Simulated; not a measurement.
## How well does each level of theory give the enthalpy of formation of zinc-blende InAs?

Reference value: -0.31 eV/atom (measured, 298 K, not corrected to a static lattice; as tabulated in Zhang et al. (2018), doi:10.1038/s41524-018-0065-z).

### Question
Put these levels in order of the enthalpy of formation that they give for zinc-blende InAs, most negative first: Hartree–Fock, RPBE, r²SCAN, r²SCANh.

### Answer
Hartree–Fock (-0.827 eV/atom), r²SCANh (-0.416 eV/atom), r²SCAN (-0.388 eV/atom), RPBE (-0.231 eV/atom)

Differences against the reference: RPBE +0.079 eV/atom, r²SCAN -0.078 eV/atom, r²SCANh -0.106 eV/atom, Hartree–Fock -0.517 eV/atom.

The measured value isn't corrected to a static lattice, so vibrations enter the comparison.  Density-functional levels without +SOC have no spin–orbit coupling, which shifts binding energies of heavy elements. RPBE: the cell is over a tenth larger than the published one: the level's own overestimate first of all, though another phase or state, or a fault of the published cell, is possible. RPBE, r²SCANh and Hartree–Fock: the reference for arsenic, its layered A7 phase, relaxed to layers far too widely spaced and has a band gap, though real grey arsenic is a semimetal. These three enthalpies rest on that state. Each level is taken at its own relaxed cell. Cutoffs and k meshes differ between the levels. The program's density-functional and Hartree–Fock values are scalar-relativistic unless marked +SOC, with PAW data made under PBE.

Differences are worked out from the printed values.
